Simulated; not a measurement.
# HO+ (singlet): one geometry, many settings at distance O1–H2 = 1.246 Å

What do other methods and options give for HO+ (singlet) at this geometry, and how long do they take?

Program: an electronic-structure code, Gaussian basis. Level of theory: the settings change from run to run. These are calculated values, not measurements.

30 further runs of the same task are left out: 2 for a known fault of the program, 18 that didn't finish, 10 set aside as unsound or not needed.

### 1 The system

The geometry derives from a PBE0/def2-TZVP stationary point (not a proven minimum). One bond is set to the value named and the two fragments are kept rigid.

2 atoms, charge 1, spin multiplicity 1.

Atoms are counted from 1 here; the program's logs count them from 0.

Bond lengths: O1–H2 1.246 Å.

### 2 BCCD(T) on UHF/def2-TZVP

in.yaml reads:

```yaml
crystal:
  periodic: [false, false, false]
  atoms:
    - {symbol: O, position_ang: [0.000000, 0.000000, 0.000000]}
    - {symbol: H, position_ang: [0.000000, 0.000000, 1.246000]}
basis:
  gaussian: {orbitals: def2-TZVP}
total_charge: 1
magnetization: {spin_polarized: true, initial_magnetization: 0}
correlation: {method: bccd_t, electrons: all}
scf: {lower_state_search: off}
```

Run with:

```console
$ dft run in.yaml --threads 1 --pin off --events-out ev --progress --plain --max-ram 2393MiB
```

The log of the run:

```text
Functional definition: HF
  name "HF"
  cite "Fock, Z. Phys. 61, 126 (1930) doi:10.1007/BF01340294"
  parent pbe
  exchange = exact_x
  correlation = 0
these checks for a lower state are left out or cut short: stability, starts, cluster_reference, orbital_swaps, neighbouring_geometries, increment
255 factors; integrals over basis functions are off by at most 1.2e-3 eV
mean field evaluation 1: about -2035.7008 eV, gradient 1.6e1 eV
mean field evaluation 2: about -2035.7018 eV, gradient 1.6e1 eV
mean field evaluation 4: about -2036.5829 eV, gradient 6.4e-1 eV
mean field evaluation 8: about -2036.5865 eV, gradient 2.6e-4 eV
mean field -2036.58649555 eV, -74.8431732636 hartree, gradient 4.3e-7 eV, S^2 0.000000; 0 other end points of the search recorded, 0 dependent functions left out
reference -2036.58649555 eV, -74.8431732636 hartree; 4, 4 occupied and 33, 33 virtual orbitals, 255 factors
second order -5.06282759 eV of doubles, -0.00000000 eV of singles
cycle   1  -5.54852533 eV  change   -4.9e-1 eV  update   5.0e-2
cycle   2  -5.76722323 eV  change   -2.2e-1 eV  update   2.9e-2
cycle   3  -5.82957844 eV  change   -6.2e-2 eV  update   2.0e-2
cycle   4  -5.86484713 eV  change   -3.5e-2 eV  update   1.6e-2
cycle   5  -5.93465055 eV  change   -7.0e-2 eV  update   1.3e-2
cycle   6  -5.96816210 eV  change   -3.4e-2 eV  update   7.8e-3
cycle   7  -5.99082183 eV  change   -2.3e-2 eV  update   4.8e-3
cycle   8  -5.99809896 eV  change   -7.3e-3 eV  update   2.2e-3
cycle   9  -5.99919070 eV  change   -1.1e-3 eV  update   5.6e-4
cycle  10  -5.99980182 eV  change   -6.1e-4 eV  update   1.3e-4
cycle  11  -5.99973417 eV  change    6.8e-5 eV  update   2.7e-5
cycle  12  -5.99974121 eV  change   -7.0e-6 eV  update   7.3e-6
perturbative correction -0.30198083 eV, -0.0110975910 hartree
Total energy: -2042.88821760 eV, -75.0747572774 hartree
Checks for a lower state left out: stability, starts, cluster_reference, orbital_swaps, neighbouring_geometries, increment
```

Run time: 0.75 s. Hardware: 1 thread of Arm Neoverse V1, shared host.

From the report: ⟨S²⟩ of the determinant 0.000 (pure singlet: 0.00); correlation -6.3017 eV; largest double amplitude 0.34.

### 3 BCCD(T) on UHF/def2-SVP

in.yaml reads:

```yaml
crystal:
  periodic: [false, false, false]
  atoms:
    - {symbol: O, position_ang: [0.000000, 0.000000, 0.000000]}
    - {symbol: H, position_ang: [0.000000, 0.000000, 1.246000]}
basis:
  gaussian: {orbitals: def2-SVP}
total_charge: 1
magnetization: {spin_polarized: true, initial_magnetization: 0}
correlation: {method: bccd_t, electrons: valence, diis_vectors: 12}
accuracy: high
```

The command is unchanged.

The log of the run:

```text
Functional definition: HF
  name "HF"
  cite "Fock, Z. Phys. 61, 126 (1930) doi:10.1007/BF01340294"
  parent pbe
  exchange = exact_x
  correlation = 0
303 factors; integrals over basis functions are off by at most 2.3e-9 eV
mean field evaluation 1: about -2033.2405 eV, gradient 1.3e1 eV
mean field evaluation 2: about -2033.2401 eV, gradient 1.3e1 eV
mean field evaluation 4: about -2033.9800 eV, gradient 5.6e-1 eV
mean field evaluation 8: about -2033.9828 eV, gradient 1.2e-4 eV
mean field evaluation 16: about -2034.1583 eV, gradient 1.1e0 eV
mean field evaluation 32: about -2036.5542 eV, gradient 7.1e-1 eV
mean field evaluation 64: about -2033.9828 eV, gradient 4.6e-5 eV
mean field evaluation 96: about -2036.5605 eV, gradient 7.0e-3 eV
mean field evaluation 128: about -2036.5604 eV, gradient 1.5e-1 eV
mean field evaluation 160: about -2033.9828 eV, gradient 7.6e-4 eV
mean field evaluation 192: about -2033.8021 eV, gradient 1.2e-1 eV
mean field evaluation 224: about -2033.8020 eV, gradient 1.4e-1 eV
mean field evaluation 256: about -2036.5605 eV, gradient 4.2e-2 eV
mean field evaluation 288: about -2033.9826 eV, gradient 6.2e-2 eV
mean field evaluation 320: about -2033.9828 eV, gradient 7.8e-4 eV
mean field -2036.56053883 eV, -74.8422193717 hartree, gradient 3.4e-9 eV, S^2 1.005367; 8 other end points of the search recorded, 0 dependent functions left out
determinant -2036.56053883 eV, -74.8422193717 hartree, with singles and doubles -2040.52325461 eV, -74.9878464905 hartree
determinant -2033.98277616 eV, -74.7474883407 hartree, with singles and doubles -2038.36777250 eV, -74.9086339839 hartree
determinant -2033.80235500 eV, -74.7408579855 hartree, with singles and doubles -2037.36857840 eV, -74.8719142781 hartree
1 core orbitals not correlated: weight in the atoms' cores, before any rotation towards them, 1.000 or more for the frozen orbitals, at most 0.000 for the correlated occupied ones
reference -2036.56053883 eV, -74.8422193717 hartree; 3, 3 occupied and 15, 15 virtual orbitals, 303 factors
second order -3.01614192 eV of doubles, -0.00000000 eV of singles
cycle   1  -3.97049866 eV  change   -7.8e-3 eV  update   1.0e-2
cycle   2  -3.97557057 eV  change   -5.1e-3 eV  update   7.7e-3
cycle   3  -4.00412351 eV  change   -2.9e-2 eV  update   6.8e-3
cycle   4  -4.02101634 eV  change   -1.7e-2 eV  update   4.6e-3
cycle   5  -4.05132231 eV  change   -3.0e-2 eV  update   3.4e-3
cycle   6  -4.07962376 eV  change   -2.8e-2 eV  update   1.9e-3
cycle   7  -4.08306064 eV  change   -3.4e-3 eV  update   4.2e-4
cycle   8  -4.08304819 eV  change    1.2e-5 eV  update   1.1e-4
cycle   9  -4.08293692 eV  change    1.1e-4 eV  update   2.3e-5
cycle  10  -4.08292283 eV  change    1.4e-5 eV  update   6.0e-6
cycle  11  -4.08293242 eV  change   -9.6e-6 eV  update   1.4e-6
cycle  12  -4.08292726 eV  change    5.2e-6 eV  update   4.6e-7
cycle  13  -4.08292971 eV  change   -2.4e-6 eV  update   1.5e-7
cycle  14  -4.08293030 eV  change   -5.9e-7 eV  update   4.3e-8
cycle  15  -4.08292949 eV  change    8.0e-7 eV  update   9.2e-8
cycle  16  -4.08292969 eV  change   -1.9e-7 eV  update   1.5e-7
cycle  17  -4.08293150 eV  change   -1.8e-6 eV  update   1.3e-7
cycle  18  -4.08293176 eV  change   -2.6e-7 eV  update   3.1e-8
cycle  19  -4.08293191 eV  change   -1.6e-7 eV  update   1.5e-8
cycle  20  -4.08293195 eV  change   -3.8e-8 eV  update   4.2e-9
cycle  21  -4.08293197 eV  change   -2.1e-8 eV  update   1.5e-9
cycle  22  -4.08293197 eV  change   -3.7e-9 eV  update  1.6e-10
cycle  23  -4.08293197 eV  change    2.1e-9 eV  update  1.8e-10
cycle  24  -4.08293197 eV  change   8.4e-10 eV  update  4.9e-11
cycle  25  -4.08293197 eV  change  -1.6e-11 eV  update  8.9e-12
perturbative correction -0.38026015 eV, -0.0139743026 hartree
WARN: the results are in doubt because among natural orbitals full CI differs from the method by +2.639 eV
Total energy: -2041.02373095 eV, -75.0062386567 hartree
In doubt: among natural orbitals full CI differs from the method by +2.639 eV
```

Run time: 0.87 s. Hardware: 1 thread of Arm Neoverse V1, shared host.

From the report: ⟨S²⟩ of the determinant 1.005 (pure singlet: 0.00); correlation -4.4632 eV; largest double amplitude 0.44. The determinant is far from a pure spin state, so its energy mixes those of several spin states (harmless only where they are near-degenerate, as at dissociation). The program marks this result as in doubt; its last lines say why.

### 4 HF/cc-pVTZ

in.yaml reads:

```yaml
crystal:
  periodic: [false, false, false]
  atoms:
    - {symbol: O, position_ang: [0.000000, 0.000000, 0.000000]}
    - {symbol: H, position_ang: [0.000000, 0.000000, 1.246000]}
basis:
  gaussian: {orbitals: cc-pVTZ}
total_charge: 1
magnetization: {spin_polarized: false}
hamiltonian: {xc: hf}
accuracy: high
scf: {lower_state_search: off}
output: {forces: true, orbitals: {seedname: orbitals}}
```

Same command.

The log of the run:

```text
Functional definition: HF
  name "HF"
  cite "Fock, Z. Phys. 61, 126 (1930) doi:10.1007/BF01340294"
  parent pbe
  exchange = exact_x
  correlation = 0
these checks for a lower state are left out or cut short: stability, starts, cluster_reference, orbital_swaps, neighbouring_geometries, increment
586 factors; integrals over basis functions are off by at most 2.8e-9 eV
mean field evaluation 1: about -2035.6539 eV, gradient 2.3e1 eV
mean field evaluation 2: about -2035.6545 eV, gradient 2.3e1 eV
mean field evaluation 4: about -2036.5135 eV, gradient 8.9e-1 eV
mean field evaluation 8: about -2036.5168 eV, gradient 4.9e-4 eV
mean field -2036.51684116 eV, -74.8406135120 hartree, gradient 5.0e-9 eV, S^2 0.000000; 0 other end points of the search recorded, 0 dependent functions left out
the calculation of the forces begins
reference -2036.51684116 eV, -74.8406135120 hartree; 4, 4 occupied and 40, 40 virtual orbitals, 586 factors
Total energy: -2036.51684116 eV, -74.8406135120 hartree
Atom 0 at     0.000000     0.000000     0.000000 Å, force    -0.000000     0.000000     4.432562 eV/Å
Atom 1 at     0.000000     0.000000     1.246000 Å, force     0.000000     0.000000    -4.432562 eV/Å
Dipole moment:     0.000000     0.000000     0.592109 e Å
Checks for a lower state left out: stability, starts, cluster_reference, orbital_swaps, neighbouring_geometries, increment
```

Run time: 0.27 s. Hardware: 1 thread of Arm Neoverse V1, shared host.

### 5 NEVPT4(SD)(6,5)/aug-cc-pVDZ

in.yaml reads:

```yaml
crystal:
  periodic: [false, false, false]
  atoms:
    - {symbol: O, position_ang: [0.000000, 0.000000, 0.000000]}
    - {symbol: H, position_ang: [0.000000, 0.000000, 1.246000]}
basis:
  gaussian: {orbitals: aug-cc-pVDZ, fitting: {mean_field: def2-universal-jkfit}}
total_charge: 1
hamiltonian: {pseudopotentials: {relativity: none}}
correlation: {method: fic_nevpt4_sd, electrons: outside_noble_gas, active_space: {window: {electrons: 6, orbitals: 5}}}
```

Same command.

The log of the run:

```text
Functional definition: HF
  name "HF"
  cite "Fock, Z. Phys. 61, 126 (1930) doi:10.1007/BF01340294"
  parent pbe
  exchange = exact_x
  correlation = 0
95 factors; integrals over basis functions are off by at most 4.6e-1 eV
mean field evaluation 1: about -2035.1860 eV, gradient 2.0e1 eV
mean field evaluation 2: about -2035.9647 eV, gradient 6.7e0 eV
mean field evaluation 4: about -2036.0515 eV, gradient 1.8e-1 eV
mean field evaluation 8: about -2036.0398 eV, gradient 1.6e0 eV
mean field -2036.05167891 eV, -74.8235191145 hartree, gradient 1.1e-6 eV, S^2 0.000000; 2 other end points of the search recorded, 0 dependent functions left out; unrestricted orbitals would lower it
reference -2036.05167891 eV, -74.8235191145 hartree; 4, 4 occupied and 28, 28 virtual orbitals, 95 factors
state -2037.96582503 eV, -74.8938626871 hartree
state -2037.96582503 eV, -74.8938626871 hartree; corrected -2041.20060583 eV, -75.0127386888 hartree
Total energy: -2041.20060583 eV, -75.0127386888 hartree
```

Wall time 0.42 s (1 thread of Arm Neoverse V1, shared host).

From the report: 24 determinants; active occupations 2.00, 1.96, 1.00, 1.00, 0.04.

### 6 HF/pcseg-2

in.yaml reads:

```yaml
crystal:
  periodic: [false, false, false]
  atoms:
    - {symbol: O, position_ang: [0.000000, 0.000000, 0.000000]}
    - {symbol: H, position_ang: [0.000000, 0.000000, 1.246000]}
basis:
  gaussian: {orbitals: pcseg-2}
total_charge: 1
magnetization: {spin_polarized: true, initial_magnetization: 0}
hamiltonian: {xc: hf}
accuracy: high
output: {orbitals: {seedname: orbitals}}
```

Same command.

The log of the run:

```text
Functional definition: HF
  name "HF"
  cite "Fock, Z. Phys. 61, 126 (1930) doi:10.1007/BF01340294"
  parent pbe
  exchange = exact_x
  correlation = 0
592 factors; integrals over basis functions are off by at most 3.6e-9 eV
mean field evaluation 1: about -2035.5964 eV, gradient 1.6e1 eV
mean field evaluation 2: about -2035.5974 eV, gradient 1.6e1 eV
mean field evaluation 4: about -2036.4880 eV, gradient 6.4e-1 eV
mean field evaluation 8: about -2036.4915 eV, gradient 5.4e-4 eV
mean field evaluation 16: about -2036.6712 eV, gradient 1.2e0 eV
mean field evaluation 32: about -2036.4908 eV, gradient 3.9e-1 eV
mean field -2039.11752743 eV, -74.9361869695 hartree, gradient 2.8e-8 eV, S^2 1.008024; 3 other end points of the search recorded, 0 dependent functions left out
reference -2039.11752743 eV, -74.9361869695 hartree; 4, 4 occupied and 40, 40 virtual orbitals, 592 factors
Total energy: -2039.11752743 eV, -74.9361869695 hartree
```

It took 0.33 s on 1 thread of Arm Neoverse V1, shared host.

From the report: ⟨S²⟩ of the determinant 1.008 (pure singlet: 0.00). The determinant is far from a pure spin state, so its energy mixes those of several spin states (harmless only where they are near-degenerate, as at dissociation).

### 7 CCSD on UHF/aug-cc-pVDZ

in.yaml reads:

```yaml
crystal:
  periodic: [false, false, false]
  atoms:
    - {symbol: O, position_ang: [0.000000, 0.000000, 0.000000]}
    - {symbol: H, position_ang: [0.000000, 0.000000, 1.246000]}
basis:
  gaussian: {orbitals: aug-cc-pVDZ}
total_charge: 1
magnetization: {spin_polarized: true, initial_magnetization: 0}
correlation: {method: ccsd, electrons: outside_noble_gas}
accuracy: high
```

The command is unchanged.

The log of the run:

```text
Functional definition: HF
  name "HF"
  cite "Fock, Z. Phys. 61, 126 (1930) doi:10.1007/BF01340294"
  parent pbe
  exchange = exact_x
  correlation = 0
528 factors; integrals over basis functions are off by at most 2.7e-9 eV
mean field evaluation 1: about -2035.1868 eV, gradient 1.4e1 eV
mean field evaluation 2: about -2035.1865 eV, gradient 1.4e1 eV
mean field evaluation 4: about -2036.0487 eV, gradient 5.8e-1 eV
mean field evaluation 8: about -2036.0518 eV, gradient 2.3e-4 eV
mean field evaluation 16: about -2036.2218 eV, gradient 1.1e0 eV
mean field evaluation 32: about -2038.6370 eV, gradient 7.1e-1 eV
mean field evaluation 64: about -2038.6435 eV, gradient 2.5e-3 eV
mean field evaluation 96: about -2032.6538 eV, gradient 3.2e1 eV
mean field evaluation 128: about -2038.6435 eV, gradient 5.1e-9 eV
mean field evaluation 160: about -2036.0517 eV, gradient 1.4e-1 eV
mean field evaluation 192: about -2038.6435 eV, gradient 4.2e-3 eV
mean field evaluation 224: about -2036.0518 eV, gradient 1.6e-8 eV
mean field evaluation 256: about -2035.8449 eV, gradient 1.9e-1 eV
mean field evaluation 288: about -2035.2250 eV, gradient 1.3e1 eV
mean field evaluation 320: about -2035.0884 eV, gradient 1.2e1 eV
mean field evaluation 352: about -2035.5412 eV, gradient 6.5e0 eV
mean field -2038.64345680 eV, -74.9187651953 hartree, gradient 5.1e-9 eV, S^2 1.007532; 9 other end points of the search recorded, 0 dependent functions left out
determinant -2038.64345680 eV, -74.9187651953 hartree, with singles and doubles -2042.77207903 eV, -75.0704892638 hartree
determinant -2036.05184905 eV, -74.8235253670 hartree, with singles and doubles -2040.63518653 eV, -74.9919599129 hartree
determinant -2035.84530119 eV, -74.8159348731 hartree, with singles and doubles -2039.59723051 eV, -74.9538157326 hartree
1 core orbitals not correlated: weight in the atoms' cores, before any rotation towards them, 1.000 or more for the frozen orbitals, at most 0.000 for the correlated occupied ones
reference -2038.64345680 eV, -74.9187651953 hartree; 3, 3 occupied and 28, 28 virtual orbitals, 528 factors
second order -3.16005975 eV of doubles, -0.00000000 eV of singles
cycle   1  -4.11780734 eV  change   -1.5e-1 eV  update   1.9e-2
cycle   2  -4.13467831 eV  change   -1.7e-2 eV  update   7.5e-3
cycle   3  -4.14217592 eV  change   -7.5e-3 eV  update   5.0e-3
cycle   4  -4.15183799 eV  change   -9.7e-3 eV  update   3.9e-3
cycle   5  -4.16970172 eV  change   -1.8e-2 eV  update   3.2e-3
cycle   6  -4.18603635 eV  change   -1.6e-2 eV  update   2.0e-3
cycle   7  -4.19744240 eV  change   -1.1e-2 eV  update   1.2e-3
cycle   8  -4.20200828 eV  change   -4.6e-3 eV  update   5.2e-4
cycle   9  -4.20307876 eV  change   -1.1e-3 eV  update   1.7e-4
cycle  10  -4.20319269 eV  change   -1.1e-4 eV  update   4.0e-5
cycle  11  -4.20321191 eV  change   -1.9e-5 eV  update   1.1e-5
cycle  12  -4.20321602 eV  change   -4.1e-6 eV  update   2.8e-6
cycle  13  -4.20321621 eV  change   -1.9e-7 eV  update   8.2e-7
cycle  14  -4.20321590 eV  change    3.1e-7 eV  update   2.7e-7
cycle  15  -4.20321691 eV  change   -1.0e-6 eV  update   1.2e-7
cycle  16  -4.20321627 eV  change    6.4e-7 eV  update   1.4e-7
cycle  17  -4.20321585 eV  change    4.2e-7 eV  update   2.4e-7
cycle  18  -4.20321484 eV  change    1.0e-6 eV  update   1.8e-7
cycle  19  -4.20321406 eV  change    7.8e-7 eV  update   1.2e-7
cycle  20  -4.20321310 eV  change    9.6e-7 eV  update   7.2e-8
cycle  21  -4.20321305 eV  change    4.9e-8 eV  update   1.7e-8
cycle  22  -4.20321313 eV  change   -8.4e-8 eV  update   9.7e-9
cycle  23  -4.20321315 eV  change   -1.5e-8 eV  update   3.1e-9
cycle  24  -4.20321316 eV  change   -4.9e-9 eV  update   1.4e-9
cycle  25  -4.20321316 eV  change   -2.4e-9 eV  update  4.9e-10
cycle  26  -4.20321316 eV  change  -3.3e-11 eV  update  1.2e-10
WARN: the results are in doubt because among natural orbitals full CI differs from the method by +2.313 eV
Total energy: -2042.84666996 eV, -75.0732304298 hartree
In doubt: among natural orbitals full CI differs from the method by +2.313 eV
```

Wall time 1.2 s (1 thread of Arm Neoverse V1, shared host).

From the report: ⟨S²⟩ of the determinant 1.008 (pure singlet: 0.00); correlation -4.2032 eV; T1 0.012; largest double amplitude 0.38. The determinant is far from a pure spin state, so its energy mixes those of several spin states (harmless only where they are near-degenerate, as at dissociation). Mind the lines of doubt at the end of the log.

(Part 1 of 2 ends here.)
